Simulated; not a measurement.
# CHNa (triplet): PBE, revPBE, r2SCAN, PBE0 over a scan of the scale of all distances, cc-pVDZ, part 2 of 3

Gaussian basis; cc-pVDZ, all electrons in the functionals. Earlier steps stand in the parts before.

### Step 18. r2SCAN, 0.893

Input file in.yaml:

```yaml
crystal:
  periodic: [false, false, false]
  atoms:
    - {symbol: C, position_ang: [0.000000, 0.000000, 0.323924]}
    - {symbol: Na, position_ang: [0.000000, 0.000000, -1.631942]}
    - {symbol: H, position_ang: [0.000000, 0.000000, 1.308018]}
basis:
  gaussian: {orbitals: cc-pVDZ}
magnetization: {spin_polarized: true, initial_magnetization: 2}
hamiltonian: {xc: {name: r2SCAN}}
output: {forces: true}
```

Command:

```
> dft run in.yaml --threads 1 --pin off --events-out ev --progress --plain --max-ram 2393MiB
```

Output:

```text
Functional definition: r2SCAN
  name "r2SCAN"
  cite "Furness, Kaplan, Ning, Perdew & Sun, J. Phys. Chem. Lett. 11, 8208 (2020) doi:10.1021/acs.jpclett.0c02405"
  cite "Furness, Kaplan, Ning, Perdew & Sun, J. Phys. Chem. Lett. 11, 9248 (2020) doi:10.1021/acs.jpclett.0c03077"
  parent r2scan
  parameter k0 = 0.174
  parameter k1 = 0.065
  parameter a1 = 4.9479
  exchange = r2scan_x(k0 = k0, k1 = k1, a1 = a1)
  correlation = r2scan_c
344 factors; integrals over basis functions are off by at most 3.8e-4 eV
mean field evaluation 1: about -5459.1220 eV, gradient 2.4e1 eV
mean field evaluation 2: about -5429.0810 eV, gradient 5.0e1 eV
mean field evaluation 4: about -5463.1678 eV, gradient 7.0e-1 eV
mean field evaluation 8: about -5463.1698 eV, gradient 1.5e-2 eV
mean field evaluation 16: about -5463.1698 eV, gradient 1.2e-5 eV
mean field -5463.16982519 eV, -200.7677880063 hartree, gradient 1.2e-5 eV, S^2 2.012449; 0 other end points of the search recorded, 0 dependent functions left out
the calculation of the forces begins
reference -5463.16988048 eV, -200.7677900380 hartree; 10, 8 occupied and 27, 29 virtual orbitals, 344 factors
Total energy: -5463.16988048 eV, -200.7677900380 hartree
Atom 0 at     0.000000     0.000000     0.323924 Å, force     0.000000    -0.000000    -3.181234 eV/Å
Atom 1 at     0.000000     0.000000    -1.631942 Å, force    -0.000000     0.000000    -2.902657 eV/Å
Atom 2 at     0.000000     0.000000     1.308018 Å, force    -0.000000     0.000000     6.083890 eV/Å
Dipole moment:    -0.000000    -0.000000    -1.192612 e Å
```

Run time: 2.4 s. Hardware: 1 thread of Arm Neoverse V2, shared host.

From the report: ⟨S²⟩ of the determinant 2.012 (pure triplet: 2.00).

### Step 19. r2SCAN, 1.000

Input file in.yaml:

```yaml
crystal:
  periodic: [false, false, false]
  atoms:
    - {symbol: C, position_ang: [0.000000, 0.000000, 0.362737]}
    - {symbol: Na, position_ang: [0.000000, 0.000000, -1.827483]}
    - {symbol: H, position_ang: [0.000000, 0.000000, 1.464746]}
basis:
  gaussian: {orbitals: cc-pVDZ}
magnetization: {spin_polarized: true, initial_magnetization: 2}
hamiltonian: {xc: {name: r2SCAN}}
```

Launched as before.

Output, shortened:

```text
Functional definition: r2SCAN
  name "r2SCAN"
  cite "Furness, Kaplan, Ning, Perdew & Sun, J. Phys. Chem. Lett. 11, 8208 (2020) doi:10.1021/acs.jpclett.0c02405"
  cite "Furness, Kaplan, Ning, Perdew & Sun, J. Phys. Chem. Lett. 11, 9248 (2020) doi:10.1021/acs.jpclett.0c03077"
  parent r2scan
[...]
344 factors; integrals over basis functions are off by at most 8.8e-4 eV
[...]
mean field -5463.82518613 eV, -200.7918720767 hartree, gradient 2.0e-5 eV, S^2 2.015057; 0 other end points of the search recorded, 0 dependent functions left out
reference -5463.82524409 eV, -200.7918742065 hartree; 10, 8 occupied and 27, 29 virtual orbitals, 344 factors
Total energy: -5463.82524409 eV, -200.7918742065 hartree
```

It took 2.3 s on 1 thread of Arm Neoverse V2, shared host.

From the report: ⟨S²⟩ of the determinant 2.015 (pure triplet: 2.00).

### Step 20. r2SCAN, 1.099

Input file in.yaml:

```yaml
crystal:
  periodic: [false, false, false]
  atoms:
    - {symbol: C, position_ang: [0.000000, 0.000000, 0.398648]}
    - {symbol: Na, position_ang: [0.000000, 0.000000, -2.008404]}
    - {symbol: H, position_ang: [0.000000, 0.000000, 1.609756]}
basis:
  gaussian: {orbitals: cc-pVDZ}
magnetization: {spin_polarized: true, initial_magnetization: 2}
hamiltonian: {xc: {name: r2SCAN}}
```

The command is unchanged.

Output, shortened:

```text
Functional definition: r2SCAN
  name "r2SCAN"
  cite "Furness, Kaplan, Ning, Perdew & Sun, J. Phys. Chem. Lett. 11, 8208 (2020) doi:10.1021/acs.jpclett.0c02405"
  cite "Furness, Kaplan, Ning, Perdew & Sun, J. Phys. Chem. Lett. 11, 9248 (2020) doi:10.1021/acs.jpclett.0c03077"
  parent r2scan
[...]
346 factors; integrals over basis functions are off by at most 4.9e-4 eV
[...]
mean field -5463.60593374 eV, -200.7838146999 hartree, gradient 3.3e-5 eV, S^2 2.019045; 3 other end points of the search recorded, 0 dependent functions left out
reference -5463.60599330 eV, -200.7838168886 hartree; 10, 8 occupied and 27, 29 virtual orbitals, 346 factors
Total energy: -5463.60599330 eV, -200.7838168886 hartree
```

Wall time 4.4 s (1 thread of Arm Neoverse V2, shared host).

From the report: ⟨S²⟩ of the determinant 2.019 (pure triplet: 2.00).

From 1.000: +0.219 eV.

### Step 21. r2SCAN, 1.290

Input file in.yaml:

```yaml
crystal:
  periodic: [false, false, false]
  atoms:
    - {symbol: C, position_ang: [0.000000, 0.000000, 0.467931]}
    - {symbol: Na, position_ang: [0.000000, 0.000000, -2.357453]}
    - {symbol: H, position_ang: [0.000000, 0.000000, 1.889522]}
basis:
  gaussian: {orbitals: cc-pVDZ}
magnetization: {spin_polarized: true, initial_magnetization: 2}
hamiltonian: {xc: {name: r2SCAN}}
```

Same command.

Output, shortened:

```text
Functional definition: r2SCAN
  name "r2SCAN"
  cite "Furness, Kaplan, Ning, Perdew & Sun, J. Phys. Chem. Lett. 11, 8208 (2020) doi:10.1021/acs.jpclett.0c02405"
  cite "Furness, Kaplan, Ning, Perdew & Sun, J. Phys. Chem. Lett. 11, 9248 (2020) doi:10.1021/acs.jpclett.0c03077"
  parent r2scan
[...]
344 factors; integrals over basis functions are off by at most 1.3e-3 eV
[...]
mean field -5462.38031785 eV, -200.7387741468 hartree, gradient 8.5e-5 eV, S^2 2.030740; 5 other end points of the search recorded, 0 dependent functions left out
reference -5462.38037871 eV, -200.7387763832 hartree; 10, 8 occupied and 27, 29 virtual orbitals, 344 factors
Total energy: -5462.38037871 eV, -200.7387763832 hartree
```

Wall time 6.5 s (1 thread of Arm Neoverse V2, shared host).

From the report: ⟨S²⟩ of the determinant 2.031 (pure triplet: 2.00).

From 1.000: +1.445 eV.

### Step 22. r2SCAN, 1.513

Input file in.yaml:

```yaml
crystal:
  periodic: [false, false, false]
  atoms:
    - {symbol: C, position_ang: [0.000000, 0.000000, 0.548821]}
    - {symbol: Na, position_ang: [0.000000, 0.000000, -2.764982]}
    - {symbol: H, position_ang: [0.000000, 0.000000, 2.216161]}
basis:
  gaussian: {orbitals: cc-pVDZ}
magnetization: {spin_polarized: true, initial_magnetization: 2}
hamiltonian: {xc: {name: r2SCAN}}
```

Launched as before.

Output, shortened:

```text
Functional definition: r2SCAN
  name "r2SCAN"
  cite "Furness, Kaplan, Ning, Perdew & Sun, J. Phys. Chem. Lett. 11, 8208 (2020) doi:10.1021/acs.jpclett.0c02405"
  cite "Furness, Kaplan, Ning, Perdew & Sun, J. Phys. Chem. Lett. 11, 9248 (2020) doi:10.1021/acs.jpclett.0c03077"
  parent r2scan
[...]
346 factors; integrals over basis functions are off by at most 1.4e-3 eV
[...]
mean field -5460.81147312 eV, -200.6811201662 hartree, gradient 8.1e-6 eV, S^2 2.032572; 11 other end points of the search recorded, 0 dependent functions left out
reference -5460.81152585 eV, -200.6811221041 hartree; 10, 8 occupied and 27, 29 virtual orbitals, 346 factors
Total energy: -5460.81152585 eV, -200.6811221041 hartree
```

It took 14 s on 1 thread of Arm Neoverse V2, shared host.

From the report: ⟨S²⟩ of the determinant 2.033 (pure triplet: 2.00).

From 1.000: +3.014 eV.

### Step 23. r2SCAN, 1.723

Input file in.yaml:

```yaml
crystal:
  periodic: [false, false, false]
  atoms:
    - {symbol: C, position_ang: [0.000000, 0.000000, 0.624996]}
    - {symbol: Na, position_ang: [0.000000, 0.000000, -3.148753]}
    - {symbol: H, position_ang: [0.000000, 0.000000, 2.523757]}
basis:
  gaussian: {orbitals: cc-pVDZ}
magnetization: {spin_polarized: true, initial_magnetization: 2}
hamiltonian: {xc: {name: r2SCAN}}
```

The command is unchanged.

Output, shortened:

```text
Functional definition: r2SCAN
  name "r2SCAN"
  cite "Furness, Kaplan, Ning, Perdew & Sun, J. Phys. Chem. Lett. 11, 8208 (2020) doi:10.1021/acs.jpclett.0c02405"
  cite "Furness, Kaplan, Ning, Perdew & Sun, J. Phys. Chem. Lett. 11, 9248 (2020) doi:10.1021/acs.jpclett.0c03077"
  parent r2scan
[...]
345 factors; integrals over basis functions are off by at most 9.0e-4 eV
[...]
mean field -5459.73304064 eV, -200.6414885034 hartree, gradient 1.0e-5 eV, S^2 2.186035; 18 other end points of the search recorded, 0 dependent functions left out
reference -5459.73308385 eV, -200.6414900915 hartree; 10, 8 occupied and 27, 29 virtual orbitals, 345 factors
Total energy: -5459.73308385 eV, -200.6414900915 hartree
```

Run time: 14 s. Hardware: 1 thread of Arm Neoverse V2, shared host.

From the report: ⟨S²⟩ of the determinant 2.186 (pure triplet: 2.00).

From 1.000: +4.092 eV.

### Step 24. r2SCAN, 1.963

Input file in.yaml:

```yaml
crystal:
  periodic: [false, false, false]
  atoms:
    - {symbol: C, position_ang: [0.000000, 0.000000, 0.712053]}
    - {symbol: Na, position_ang: [0.000000, 0.000000, -3.587349]}
    - {symbol: H, position_ang: [0.000000, 0.000000, 2.875296]}
basis:
  gaussian: {orbitals: cc-pVDZ}
magnetization: {spin_polarized: true, initial_magnetization: 2}
hamiltonian: {xc: {name: r2SCAN}}
output: {forces: true}
```

The command is unchanged.

Output:

```text
Functional definition: r2SCAN
  name "r2SCAN"
  cite "Furness, Kaplan, Ning, Perdew & Sun, J. Phys. Chem. Lett. 11, 8208 (2020) doi:10.1021/acs.jpclett.0c02405"
  cite "Furness, Kaplan, Ning, Perdew & Sun, J. Phys. Chem. Lett. 11, 9248 (2020) doi:10.1021/acs.jpclett.0c03077"
  parent r2scan
  parameter k0 = 0.174
  parameter k1 = 0.065
  parameter a1 = 4.9479
  exchange = r2scan_x(k0 = k0, k1 = k1, a1 = a1)
  correlation = r2scan_c
342 factors; integrals over basis functions are off by at most 2.1e-3 eV
mean field evaluation 1: about -5456.3210 eV, gradient 1.5e1 eV
mean field evaluation 2: about -5415.2681 eV, gradient 3.8e1 eV
mean field evaluation 4: about -5447.2727 eV, gradient 2.2e1 eV
mean field evaluation 8: about -5457.4835 eV, gradient 8.2e0 eV
mean field evaluation 16: about -5458.8611 eV, gradient 2.4e0 eV
mean field evaluation 32: about -5456.4740 eV, gradient 1.3e1 eV
mean field evaluation 64: about -5458.4032 eV, gradient 2.6e0 eV
mean field evaluation 96: about -5458.2083 eV, gradient 7.0e-1 eV
mean field evaluation 128: about -5458.4277 eV, gradient 1.3e-2 eV
mean field evaluation 160: about -5458.8768 eV, gradient 9.1e-1 eV
mean field evaluation 192: about -5457.3398 eV, gradient 9.9e-1 eV
mean field -5458.97631295 eV, -200.6136792737 hartree, gradient 2.4e-5 eV, S^2 2.523181; 23 other end points of the search recorded, 0 dependent functions left out
the calculation of the forces begins
reference -5458.97635415 eV, -200.6136807881 hartree; 10, 8 occupied and 27, 29 virtual orbitals, 342 factors
WARN: the results are in doubt because the forces break the atoms' symmetry
Total energy: -5458.97635415 eV, -200.6136807881 hartree
Atom 0 at     0.000000     0.000000     0.712053 Å, force     0.133304    -0.004351     1.118914 eV/Å
Atom 1 at     0.000000     0.000000    -3.587349 Å, force    -0.044621     0.001456     0.321926 eV/Å
Atom 2 at     0.000000     0.000000     2.875296 Å, force    -0.088683     0.002895    -1.440840 eV/Å
Dipole moment:     0.113300    -0.003700    -1.871622 e Å
In doubt: the forces break the atoms' symmetry
```

It took 25 s on 1 thread of Arm Neoverse V2, shared host.

From the report: ⟨S²⟩ of the determinant 2.523 (pure triplet: 2.00). The determinant of r2SCAN (⟨S²⟩ 2.52) is far from a pure spin state, so its energy mixes those of several spin states; that is harmless only where they are near-degenerate. Mind the lines of doubt at the end of the log.

From 1.000: +4.849 eV.

### Step 25. r2SCAN, 2.406

Input file in.yaml:

```yaml
crystal:
  periodic: [false, false, false]
  atoms:
    - {symbol: C, position_ang: [0.000000, 0.000000, 0.872745]}
    - {symbol: Na, position_ang: [0.000000, 0.000000, -4.396924]}
    - {symbol: H, position_ang: [0.000000, 0.000000, 3.524179]}
basis:
  gaussian: {orbitals: cc-pVDZ}
magnetization: {spin_polarized: true, initial_magnetization: 2}
hamiltonian: {xc: {name: r2SCAN}}
output: {forces: true}
```

Launched as before.

Output:

```text
Functional definition: r2SCAN
  name "r2SCAN"
  cite "Furness, Kaplan, Ning, Perdew & Sun, J. Phys. Chem. Lett. 11, 8208 (2020) doi:10.1021/acs.jpclett.0c02405"
  cite "Furness, Kaplan, Ning, Perdew & Sun, J. Phys. Chem. Lett. 11, 9248 (2020) doi:10.1021/acs.jpclett.0c03077"
  parent r2scan
  parameter k0 = 0.174
  parameter k1 = 0.065
  parameter a1 = 4.9479
  exchange = r2scan_x(k0 = k0, k1 = k1, a1 = a1)
  correlation = r2scan_c
344 factors; integrals over basis functions are off by at most 6.5e-4 eV
mean field evaluation 1: about -5455.6389 eV, gradient 1.1e1 eV
mean field evaluation 2: about -5394.5946 eV, gradient 3.0e1 eV
mean field evaluation 4: about -5448.1087 eV, gradient 2.9e1 eV
mean field evaluation 8: about -5458.2764 eV, gradient 1.1e-1 eV
mean field evaluation 16: about -5458.2830 eV, gradient 6.7e-1 eV
mean field evaluation 32: about -5458.3412 eV, gradient 2.1e-5 eV
mean field evaluation 64: about -5447.2498 eV, gradient 1.6e1 eV
mean field evaluation 96: about -5457.9959 eV, gradient 1.9e-3 eV
mean field evaluation 128: about -5458.3288 eV, gradient 6.9e-1 eV
mean field evaluation 160: about -5457.8208 eV, gradient 3.1e-4 eV
mean field -5458.34118428 eV, -200.5903387259 hartree, gradient 3.0e-6 eV, S^2 2.812958; 19 other end points of the search recorded, 0 dependent functions left out
the calculation of the forces begins
reference -5458.34122654 eV, -200.5903402787 hartree; 10, 8 occupied and 27, 29 virtual orbitals, 344 factors
WARN: the results are in doubt because the forces break the atoms' symmetry
Total energy: -5458.34122654 eV, -200.5903402787 hartree
Atom 0 at     0.000000     0.000000     0.872745 Å, force     0.043762    -0.012096     0.417630 eV/Å
Atom 1 at     0.000000     0.000000    -4.396924 Å, force    -0.014649     0.004049     0.116510 eV/Å
Atom 2 at     0.000000     0.000000     3.524179 Å, force    -0.029114     0.008047    -0.534140 eV/Å
Dipole moment:     0.049295    -0.013620    -1.758094 e Å
In doubt: the forces break the atoms' symmetry
```

Wall time 19 s (1 thread of Arm Neoverse V2, shared host).

From the report: ⟨S²⟩ of the determinant 2.813 (pure triplet: 2.00). The determinant of r2SCAN (⟨S²⟩ 2.81) is far from a pure spin state, so its energy mixes those of several spin states; that is harmless only where they are near-degenerate. The program marks this result as in doubt; its last lines say why.

From 1.000: +5.484 eV.

### Step 26. PBE0, 0.893

Input file in.yaml:

```yaml
crystal:
  periodic: [false, false, false]
  atoms:
    - {symbol: C, position_ang: [0.000000, 0.000000, 0.323924]}
    - {symbol: Na, position_ang: [0.000000, 0.000000, -1.631942]}
    - {symbol: H, position_ang: [0.000000, 0.000000, 1.308018]}
basis:
  gaussian: {orbitals: cc-pVDZ}
magnetization: {spin_polarized: true, initial_magnetization: 2}
hamiltonian: {xc: {name: PBE0}}
output: {forces: true, orbitals: {seedname: orbitals}}
```

Same command.

Output:

```text
Functional definition: PBE0
  name "PBE0"
  cite "Adamo & Barone, J. Chem. Phys. 110, 6158 (1999) doi:10.1063/1.478522"
  cite "Perdew, Burke & Ernzerhof, Phys. Rev. Lett. 77, 3865 (1996) doi:10.1103/PhysRevLett.77.3865"
  parent pbe
  parameter a = 0.25
  parameter kappa = 0.804
  parameter beta = 0.06672455060314922
  exchange = (1 - a)*pbe_x(kappa = kappa, mu = beta*pi^2/3) + a*exact_x
  correlation = pbe_c(beta = beta)
344 factors; integrals over basis functions are off by at most 3.8e-4 eV
mean field evaluation 1: about -5457.0572 eV, gradient 2.2e1 eV
mean field evaluation 2: about -5441.5669 eV, gradient 4.0e1 eV
mean field evaluation 4: about -5460.4019 eV, gradient 3.6e-1 eV
mean field evaluation 8: about -5460.4646 eV, gradient 4.1e-2 eV
mean field evaluation 16: about -5460.4646 eV, gradient 5.6e-5 eV
mean field -5460.46462301 eV, -200.6683736597 hartree, gradient 5.6e-5 eV, S^2 2.009189; 0 other end points of the search recorded, 0 dependent functions left out
the calculation of the forces begins
reference -5460.46467767 eV, -200.6683756685 hartree; 10, 8 occupied and 27, 29 virtual orbitals, 344 factors
Total energy: -5460.46467767 eV, -200.6683756685 hartree
Atom 0 at     0.000000     0.000000     0.323924 Å, force    -0.000000     0.000000    -3.339732 eV/Å
Atom 1 at     0.000000     0.000000    -1.631942 Å, force     0.000000    -0.000000    -2.752199 eV/Å
Atom 2 at     0.000000     0.000000     1.308018 Å, force     0.000000    -0.000000     6.091931 eV/Å
Dipole moment:    -0.000000    -0.000000    -1.178896 e Å
```

Wall time 1.5 s (1 thread of Arm Neoverse V2, shared host).

From the report: ⟨S²⟩ of the determinant 2.009 (pure triplet: 2.00).

### Step 27. PBE0, 1.000

Input file in.yaml:

```yaml
crystal:
  periodic: [false, false, false]
  atoms:
    - {symbol: C, position_ang: [0.000000, 0.000000, 0.362737]}
    - {symbol: Na, position_ang: [0.000000, 0.000000, -1.827483]}
    - {symbol: H, position_ang: [0.000000, 0.000000, 1.464746]}
basis:
  gaussian: {orbitals: cc-pVDZ}
magnetization: {spin_polarized: true, initial_magnetization: 2}
hamiltonian: {xc: {name: PBE0}}
output: {orbitals: {seedname: orbitals}}
```

Same command.

Output, shortened:

```text
Functional definition: PBE0
  name "PBE0"
  cite "Adamo & Barone, J. Chem. Phys. 110, 6158 (1999) doi:10.1063/1.478522"
  cite "Perdew, Burke & Ernzerhof, Phys. Rev. Lett. 77, 3865 (1996) doi:10.1103/PhysRevLett.77.3865"
  parent pbe
[...]
344 factors; integrals over basis functions are off by at most 8.8e-4 eV
[...]
mean field -5461.09168457 eV, -200.6914177469 hartree, gradient 8.0e-5 eV, S^2 2.011030; 0 other end points of the search recorded, 0 dependent functions left out
reference -5461.09173700 eV, -200.6914196738 hartree; 10, 8 occupied and 27, 29 virtual orbitals, 344 factors
Total energy: -5461.09173700 eV, -200.6914196738 hartree
```

It took 1.3 s on 1 thread of Arm Neoverse V2, shared host.

From the report: ⟨S²⟩ of the determinant 2.011 (pure triplet: 2.00).

### Step 28. PBE0, 1.099

Input file in.yaml:

```yaml
crystal:
  periodic: [false, false, false]
  atoms:
    - {symbol: C, position_ang: [0.000000, 0.000000, 0.398648]}
    - {symbol: Na, position_ang: [0.000000, 0.000000, -2.008404]}
    - {symbol: H, position_ang: [0.000000, 0.000000, 1.609756]}
basis:
  gaussian: {orbitals: cc-pVDZ}
magnetization: {spin_polarized: true, initial_magnetization: 2}
hamiltonian: {xc: {name: PBE0}}
output: {orbitals: {seedname: orbitals}}
```

The command is unchanged.

Output, shortened:

```text
Functional definition: PBE0
  name "PBE0"
  cite "Adamo & Barone, J. Chem. Phys. 110, 6158 (1999) doi:10.1063/1.478522"
  cite "Perdew, Burke & Ernzerhof, Phys. Rev. Lett. 77, 3865 (1996) doi:10.1103/PhysRevLett.77.3865"
  parent pbe
[...]
346 factors; integrals over basis functions are off by at most 4.9e-4 eV
[...]
mean field -5460.85051961 eV, -200.6825550984 hartree, gradient 2.9e-5 eV, S^2 2.013849; 0 other end points of the search recorded, 0 dependent functions left out
reference -5460.85057005 eV, -200.6825569519 hartree; 10, 8 occupied and 27, 29 virtual orbitals, 346 factors
Total energy: -5460.85057005 eV, -200.6825569519 hartree
```

Run time: 1.2 s. Hardware: 1 thread of Arm Neoverse V2, shared host.

From the report: ⟨S²⟩ of the determinant 2.014 (pure triplet: 2.00).

From 1.000: +0.241 eV.

### Step 29. PBE0, 1.290

Input file in.yaml:

```yaml
crystal:
  periodic: [false, false, false]
  atoms:
    - {symbol: C, position_ang: [0.000000, 0.000000, 0.467931]}
    - {symbol: Na, position_ang: [0.000000, 0.000000, -2.357453]}
    - {symbol: H, position_ang: [0.000000, 0.000000, 1.889522]}
basis:
  gaussian: {orbitals: cc-pVDZ}
magnetization: {spin_polarized: true, initial_magnetization: 2}
hamiltonian: {xc: {name: PBE0}}
output: {orbitals: {seedname: orbitals}}
```

The command is unchanged.

Output, shortened:

```text
Functional definition: PBE0
  name "PBE0"
  cite "Adamo & Barone, J. Chem. Phys. 110, 6158 (1999) doi:10.1063/1.478522"
  cite "Perdew, Burke & Ernzerhof, Phys. Rev. Lett. 77, 3865 (1996) doi:10.1103/PhysRevLett.77.3865"
  parent pbe
[...]
344 factors; integrals over basis functions are off by at most 1.3e-3 eV
[...]
mean field -5459.57740995 eV, -200.6357691814 hartree, gradient 3.2e-5 eV, S^2 2.021673; 5 other end points of the search recorded, 0 dependent functions left out
reference -5459.57745798 eV, -200.6357709463 hartree; 10, 8 occupied and 27, 29 virtual orbitals, 344 factors
Total energy: -5459.57745798 eV, -200.6357709463 hartree
```

It took 3.5 s on 1 thread of Arm Neoverse V2, shared host.

From the report: ⟨S²⟩ of the determinant 2.022 (pure triplet: 2.00).

From 1.000: +1.514 eV.

### Step 30. PBE0, 1.513

Input file in.yaml:

```yaml
crystal:
  periodic: [false, false, false]
  atoms:
    - {symbol: C, position_ang: [0.000000, 0.000000, 0.548821]}
    - {symbol: Na, position_ang: [0.000000, 0.000000, -2.764982]}
    - {symbol: H, position_ang: [0.000000, 0.000000, 2.216161]}
basis:
  gaussian: {orbitals: cc-pVDZ}
magnetization: {spin_polarized: true, initial_magnetization: 2}
hamiltonian: {xc: {name: PBE0}}
output: {orbitals: {seedname: orbitals}}
```

Same command.

Output, shortened:

```text
Functional definition: PBE0
  name "PBE0"
  cite "Adamo & Barone, J. Chem. Phys. 110, 6158 (1999) doi:10.1063/1.478522"
  cite "Perdew, Burke & Ernzerhof, Phys. Rev. Lett. 77, 3865 (1996) doi:10.1103/PhysRevLett.77.3865"
  parent pbe
[...]
346 factors; integrals over basis functions are off by at most 1.4e-3 eV
[...]
mean field -5457.93547721 eV, -200.5754292658 hartree, gradient 2.6e-6 eV, S^2 2.024975; 8 other end points of the search recorded, 0 dependent functions left out
reference -5457.93552748 eV, -200.5754311135 hartree; 10, 8 occupied and 27, 29 virtual orbitals, 346 factors
Total energy: -5457.93552748 eV, -200.5754311135 hartree
```

Wall time 4.7 s (1 thread of Arm Neoverse V2, shared host).

From the report: ⟨S²⟩ of the determinant 2.025 (pure triplet: 2.00).

From 1.000: +3.156 eV.

(Part 2 of 3 ends here.)
